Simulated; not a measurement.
# C4H8: a spread of methods and bases

Aim: run C4H8 under a spread of inputs, and see what each costs and gives.

Computed with an electronic-structure code, Gaussian basis. Level: the settings change from run to run.

## (1) The geometry

An earlier PBE0-D4 in a triple-zeta def2 set relaxation fixed the geometry.

SMILES `CC1CC1`, 12 atoms, charge 0, spin multiplicity 1.

Atoms are counted from 1 here; the program's logs count them from 0.

Bond lengths: C1–C2 1.501 Å, C1–H5 1.094 Å, C1–H6 1.094 Å, C1–H7 1.094 Å, C2–C3 1.497 Å, C2–C4 1.497 Å, C2–H8 1.086 Å, C3–C4 1.501 Å, C3–H9 1.083 Å, C3–H10 1.084 Å, C4–H11 1.084 Å, C4–H12 1.083 Å. Angles: C2–C1–H5 111.4°, C2–C1–H6 111.4°, C2–C1–H7 110.7°, H5–C1–H6 107.9°, H5–C1–H7 107.6°, H6–C1–H7 107.6°, C1–C2–C3 120.0°, C1–C2–C4 120.0°, C1–C2–H8 114.8°, C3–C2–C4 60.2°, C3–C2–H8 115.5°, C4–C2–H8 115.5°, C2–C3–C4 59.9°, C2–C3–H9 118.7°, C2–C3–H10 117.4°, C4–C3–H9 118.2°, C4–C3–H10 117.7°, H9–C3–H10 114.3° and more.

Geometry (Å):

```xyz
12
C4H8
C    -0.9301    1.0362   -0.4404
C    -0.4029   -0.1345    0.3377
C     1.0457   -0.1956    0.7106
C     0.4955   -1.1319   -0.3251
H    -1.8294    0.7696   -1.0028
H    -1.1810    1.8729    0.2176
H    -0.1841    1.3907   -1.1572
H    -1.0921   -0.5413    1.0715
H     1.3174   -0.6035    1.6763
H     1.6831    0.6129    0.3716
H     0.7631   -0.9525   -1.3601
H     0.3919   -2.1781   -0.0657
```

## (2) revPBE0/pcseg-2

Contents of in.yaml:

```yaml
crystal:
  periodic: [false, false, false]
  atoms:
    - {symbol: C, position_ang: [-0.930132, 1.036208, -0.440432]}
    - {symbol: C, position_ang: [-0.402878, -0.134533, 0.337722]}
    - {symbol: C, position_ang: [1.045665, -0.195650, 0.710566]}
    - {symbol: C, position_ang: [0.495453, -1.131859, -0.325119]}
    - {symbol: H, position_ang: [-1.829369, 0.769646, -1.002827]}
    - {symbol: H, position_ang: [-1.181004, 1.872864, 0.217621]}
    - {symbol: H, position_ang: [-0.184079, 1.390692, -1.157213]}
    - {symbol: H, position_ang: [-1.092113, -0.541311, 1.071525]}
    - {symbol: H, position_ang: [1.317360, -0.603468, 1.676280]}
    - {symbol: H, position_ang: [1.683127, 0.612877, 0.371618]}
    - {symbol: H, position_ang: [0.763138, -0.952530, -1.360079]}
    - {symbol: H, position_ang: [0.391931, -2.178136, -0.065661]}
basis:
  gaussian: {orbitals: pcseg-2}
hamiltonian: {xc: {name: revPBE0}}
output: {forces: true}
```

Command:

```
$ dft run in.yaml --threads 2 --pin off --events-out ev --progress --plain --max-ram 4352MiB
```

Standard output (excerpt; [...] marks lines left out):

```text
Functional definition: revPBE0
  name "revPBE0"
  cite "Zhang & Yang, Phys. Rev. Lett. 80, 890 (1998) doi:10.1103/PhysRevLett.80.890"
  cite "Adamo & Barone, J. Chem. Phys. 110, 6158 (1999) doi:10.1063/1.478522"
  cite "Perdew, Burke & Ernzerhof, Phys. Rev. Lett. 77, 3865 (1996) doi:10.1103/PhysRevLett.77.3865"
[...]
1056 factors; their error is unknown
[...]
mean field -4277.77454589 eV, -157.2053149817 hartree, gradient 1.5e-5 eV, S^2 0.000000; 0 other end points of the search recorded, 0 dependent functions left out
[...]
reference -4277.77459409 eV, -157.2053167532 hartree; 16, 16 occupied and 216, 216 virtual orbitals, 1056 factors
Total energy: -4277.77459409 eV, -157.2053167532 hartree
Atom 0 at    -0.930132     1.036208    -0.440432 Å, force    -0.065934     0.135636    -0.087928 eV/Å
Atom 1 at    -0.402878    -0.134533     0.337722 Å, force    -0.133649    -0.037991     0.105393 eV/Å
Atom 2 at     1.045665    -0.195650     0.710566 Å, force     0.171230     0.062543     0.114846 eV/Å
Atom 3 at     0.495453    -1.131859    -0.325119 Å, force     0.038484    -0.163564    -0.134871 eV/Å
Atom 4 at    -1.829369     0.769646    -1.002827 Å, force     0.002422     0.010672     0.002425 eV/Å
Atom 5 at    -1.181004     1.872864     0.217621 Å, force    -0.004312    -0.000824    -0.010188 eV/Å
Atom 6 at    -0.184079     1.390692    -1.157213 Å, force    -0.026102     0.006873     0.007677 eV/Å
Atom 7 at    -1.092113    -0.541311     1.071525 Å, force     0.006373     0.007083    -0.009557 eV/Å
Atom 8 at     1.317360    -0.603468     1.676280 Å, force     0.004215     0.008297    -0.008469 eV/Å
Atom 9 at     1.683127     0.612877     0.371618 Å, force     0.002446    -0.016890     0.016391 eV/Å
Atom 10 at     0.763138    -0.952530    -1.360079 Å, force     0.001410    -0.018884     0.014114 eV/Å
Atom 11 at     0.391931    -2.178136    -0.065661 Å, force     0.003416     0.007050    -0.009832 eV/Å
Dipole moment:    -0.026111     0.005518     0.008879 e Å
```

It took 5 s on 2 threads of Arm Neoverse V1, shared host; peak memory 0.49 GiB.

Largest force 0.215 eV/Å, dipole 0.14 D.

## (3) LC-wPBE/aug-cc-pVDZ

This run has charge -1, multiplicity 2, atoms shaken by 0.15 Å, finite nuclei.

Contents of in.yaml:

```yaml
crystal:
  periodic: [false, false, false]
  atoms:
    - {symbol: C, position_ang: [-0.967042, 1.005309, -0.360784]}
    - {symbol: C, position_ang: [-0.449020, -0.260082, 0.103173]}
    - {symbol: C, position_ang: [0.954023, -0.055684, 1.073069]}
    - {symbol: C, position_ang: [0.775110, -1.172078, -0.439117]}
    - {symbol: H, position_ang: [-1.830081, 0.754199, -1.027998]}
    - {symbol: H, position_ang: [-1.003765, 1.647467, 0.124371]}
    - {symbol: H, position_ang: [0.026888, 1.408759, -1.194183]}
    - {symbol: H, position_ang: [-1.086575, -0.678165, 1.070150]}
    - {symbol: H, position_ang: [1.277840, -0.535455, 1.673536]}
    - {symbol: H, position_ang: [1.617481, 0.609283, 0.409213]}
    - {symbol: H, position_ang: [0.827156, -0.713807, -1.437812]}
    - {symbol: H, position_ang: [0.605302, -2.242115, -0.122282]}
basis:
  gaussian: {orbitals: aug-cc-pVDZ, nuclear_model: gaussian}
total_charge: -1
magnetization: {spin_polarized: true, initial_magnetization: 1}
hamiltonian: {xc: {name: LC-wPBE}}
output: {forces: true}
```

The command is unchanged.

Standard output (excerpt; [...] marks lines left out):

```text
Functional definition: LC-wPBE
  name "LC-wPBE"
  cite "Vydrov & Scuseria, J. Chem. Phys. 125, 234109 (2006) doi:10.1063/1.2409292"
  cite "Heyd & Scuseria, J. Chem. Phys. 120, 7274 (2004) doi:10.1063/1.1668634"
  cite "Ernzerhof & Perdew, J. Chem. Phys. 109, 3313 (1998) doi:10.1063/1.476928"
  cite "Perdew, Burke & Ernzerhof, Phys. Rev. Lett. 77, 3865 (1996) doi:10.1103/PhysRevLett.77.3865"
  parent pbe
[...]
1448 factors; their error is unknown
895 factors; integrals over basis functions are off by at most 4.8e-6 eV
[...]
mean field -4265.80195843 eV, -156.7653305079 hartree, gradient 6.3e-8 eV, S^2 0.750088; 6 other end points of the search recorded, 0 dependent functions left out
[...]
reference -4265.80195844 eV, -156.7653305083 hartree; 17, 16 occupied and 147, 148 virtual orbitals, 1448 factors
Total energy: -4265.80195844 eV, -156.7653305083 hartree
[...]
Atom 2 at     0.954023    -0.055684     1.073069 Å, force    -7.925860    10.560192   -22.674089 eV/Å
Atom 3 at     0.775110    -1.172078    -0.439117 Å, force    -4.361485     3.101690     3.867110 eV/Å
Atom 4 at    -1.830081     0.754199    -1.027998 Å, force     0.339230     0.909745     0.535647 eV/Å
Atom 5 at    -1.003765     1.647467     0.124371 Å, force    -1.867607    19.011427    15.431690 eV/Å
Atom 6 at     0.026888     1.408759    -1.194183 Å, force    -3.090137    -0.957133     2.020894 eV/Å
Atom 7 at    -1.086575    -0.678165     1.070150 Å, force     0.888792     0.251440    -3.238783 eV/Å
Atom 8 at     1.277840    -0.535455     1.673536 Å, force     7.300271   -11.602127    14.988170 eV/Å
Atom 9 at     1.617481     0.609283     0.409213 Å, force    -0.550542    -0.277070     2.050974 eV/Å
Atom 10 at     0.827156    -0.713807    -1.437812 Å, force     1.286814    -0.827111     0.108164 eV/Å
Atom 11 at     0.605302    -2.242115    -0.122282 Å, force     0.481599     1.080384    -1.016815 eV/Å
Dipole moment:     1.372775     1.100633    -1.059543 e Å
```

Run time: 47 s. Hardware: 2 threads of Arm Neoverse V1, shared host; peak memory 0.65 GiB.

Largest force 27.445 eV/Å, ⟨S²⟩ 0.750.

## (4) wB97X/aug-cc-pVDZ

Options: atoms shaken by 0.08 Å, high accuracy.

Contents of in.yaml:

```yaml
crystal:
  periodic: [false, false, false]
  atoms:
    - {symbol: C, position_ang: [-0.901969, 1.055269, -0.466744]}
    - {symbol: C, position_ang: [-0.422609, -0.065054, 0.252929]}
    - {symbol: C, position_ang: [0.953090, -0.214312, 0.708659]}
    - {symbol: C, position_ang: [0.493555, -1.132467, -0.452211]}
    - {symbol: H, position_ang: [-1.849760, 0.689431, -1.071954]}
    - {symbol: H, position_ang: [-1.029362, 1.862241, 0.271313]}
    - {symbol: H, position_ang: [-0.272205, 1.290733, -1.152321]}
    - {symbol: H, position_ang: [-1.099607, -0.604810, 1.047223]}
    - {symbol: H, position_ang: [1.197661, -0.709093, 1.601602]}
    - {symbol: H, position_ang: [1.663571, 0.593766, 0.416802]}
    - {symbol: H, position_ang: [0.727770, -0.833982, -1.491449]}
    - {symbol: H, position_ang: [0.365567, -2.227806, -0.071603]}
basis:
  gaussian: {orbitals: aug-cc-pVDZ}
hamiltonian: {xc: {name: wB97X}}
accuracy: high
output: {forces: true}
```

Launched as before.

Standard output (excerpt; [...] marks lines left out):

```text
Functional definition: wB97X
  name "wB97X"
  cite "Chai & Head-Gordon, J. Chem. Phys. 128, 084106 (2008) doi:10.1063/1.2834918"
  cite "Becke, J. Chem. Phys. 107, 8554 (1997) doi:10.1063/1.475007"
[...]
  # The coefficients of nought are those of the uniform gas.
[...]
      + exact_x_lr(omega)
[...]
      + integral(e_c_pw_opposite_spin*poly(b97_u_opposite, 1, cos1, cos2, cos3, cos4))
3193 factors; integrals over basis functions are off by at most 3.2e-9 eV
620 factors; integrals over basis functions are off by at most 2.5e-9 eV
[...]
mean field -4275.91178316 eV, -157.1368597141 hartree, gradient 6.0e-8 eV, S^2 0.000000; 0 other end points of the search recorded, 0 dependent functions left out
[...]
reference -4275.91177290 eV, -157.1368593369 hartree; 16, 16 occupied and 148, 148 virtual orbitals, 3193 factors
Total energy: -4275.91177290 eV, -157.1368593369 hartree
[...]
Atom 2 at     0.953090    -0.214312     0.708659 Å, force     1.827860     1.238664    -2.624657 eV/Å
Atom 3 at     0.493555    -1.132467    -0.452211 Å, force    -1.012031    -0.061898     2.052278 eV/Å
Atom 4 at    -1.849760     0.689431    -1.071954 Å, force     1.284271     1.306560     1.411716 eV/Å
Atom 5 at    -1.029362     1.862241     0.271313 Å, force    -0.635162     0.322380    -0.614965 eV/Å
Atom 6 at    -0.272205     1.290733    -1.152321 Å, force     4.697159     2.155225    -4.852920 eV/Å
Atom 7 at    -1.099607    -0.604810     1.047223 Å, force     0.637328     1.332750    -1.745490 eV/Å
Atom 8 at     1.197661    -0.709093     1.601602 Å, force     0.210580    -0.557842     1.420749 eV/Å
Atom 9 at     1.663571     0.593766     0.416802 Å, force    -0.333490    -0.504963     0.324753 eV/Å
Atom 10 at     0.727770    -0.833982    -1.491449 Å, force     0.214604    -0.699289     0.543467 eV/Å
Atom 11 at     0.365567    -2.227806    -0.071603 Å, force     0.177869     1.955723    -1.456726 eV/Å
Dipole moment:    -0.003615     0.043137     0.025691 e Å
```

Wall time 41 s (2 threads of Arm Neoverse V1, shared host); peak memory 1.1 GiB.

Largest force 7.184 eV/Å, dipole 0.24 D.

## (5) SVWN5/6-31G*

Contents of in.yaml:

```yaml
crystal:
  periodic: [false, false, false]
  atoms:
    - {symbol: C, position_ang: [-0.930132, 1.036208, -0.440432]}
    - {symbol: C, position_ang: [-0.402878, -0.134533, 0.337722]}
    - {symbol: C, position_ang: [1.045665, -0.195650, 0.710566]}
    - {symbol: C, position_ang: [0.495453, -1.131859, -0.325119]}
    - {symbol: H, position_ang: [-1.829369, 0.769646, -1.002827]}
    - {symbol: H, position_ang: [-1.181004, 1.872864, 0.217621]}
    - {symbol: H, position_ang: [-0.184079, 1.390692, -1.157213]}
    - {symbol: H, position_ang: [-1.092113, -0.541311, 1.071525]}
    - {symbol: H, position_ang: [1.317360, -0.603468, 1.676280]}
    - {symbol: H, position_ang: [1.683127, 0.612877, 0.371618]}
    - {symbol: H, position_ang: [0.763138, -0.952530, -1.360079]}
    - {symbol: H, position_ang: [0.391931, -2.178136, -0.065661]}
basis:
  gaussian: {orbitals: "6-31G*"}
hamiltonian: {xc: {name: SVWN5}}
output: {forces: true}
```

Same command.

Standard output (excerpt; [...] marks lines left out):

```text
Functional definition: SVWN5
  name "SVWN5"
  cite "Dirac, Proc. Camb. Phil. Soc. 26, 376 (1930) doi:10.1017/S0305004100016108"
  cite "Slater, Phys. Rev. 81, 385 (1951) doi:10.1103/PhysRev.81.385"
  cite "Vosko, Wilk & Nusair, Can. J. Phys. 58, 1200 (1980) doi:10.1139/p80-159"
[...]
1020 factors; their error is unknown
[...]
mean field -4237.06577036 eV, -155.7092950743 hartree, gradient 4.8e-5 eV, S^2 0.000000; 0 other end points of the search recorded, 0 dependent functions left out
[...]
reference -4237.06578971 eV, -155.7092957856 hartree; 16, 16 occupied and 60, 60 virtual orbitals, 1020 factors
Total energy: -4237.06578971 eV, -155.7092957856 hartree
Atom 0 at    -0.930132     1.036208    -0.440432 Å, force     0.171099    -0.458650     0.323349 eV/Å
Atom 1 at    -0.402878    -0.134533     0.337722 Å, force     0.172244     0.263449    -0.329560 eV/Å
Atom 2 at     1.045665    -0.195650     0.710566 Å, force    -0.337895    -0.160669    -0.246152 eV/Å
Atom 3 at     0.495453    -1.131859    -0.325119 Å, force    -0.048921     0.330817     0.297913 eV/Å
Atom 4 at    -1.829369     0.769646    -1.002827 Å, force    -0.340679    -0.090708    -0.227950 eV/Å
Atom 5 at    -1.181004     1.872864     0.217621 Å, force    -0.092190     0.332081     0.239864 eV/Å
Atom 6 at    -0.184079     1.390692    -1.157213 Å, force     0.310478     0.131471    -0.283764 eV/Å
Atom 7 at    -1.092113    -0.541311     1.071525 Å, force    -0.305483    -0.167082     0.313516 eV/Å
Atom 8 at     1.317360    -0.603468     1.676280 Å, force     0.129235    -0.160661     0.420712 eV/Å
Atom 9 at     1.683127     0.612877     0.371618 Å, force     0.276716     0.360111    -0.143718 eV/Å
Atom 10 at     0.763138    -0.952530    -1.360079 Å, force     0.110475     0.077015    -0.456955 eV/Å
Atom 11 at     0.391931    -2.178136    -0.065661 Å, force    -0.045079    -0.457174     0.092744 eV/Å
Dipole moment:    -0.023831     0.006172     0.007076 e Å
```

Run time: 0.9 s. Hardware: 2 threads of Arm Neoverse V1, shared host; peak memory 0.41 GiB.

Largest force 0.587 eV/Å, dipole 0.12 D.

(Part 1 of 2 ends here.)
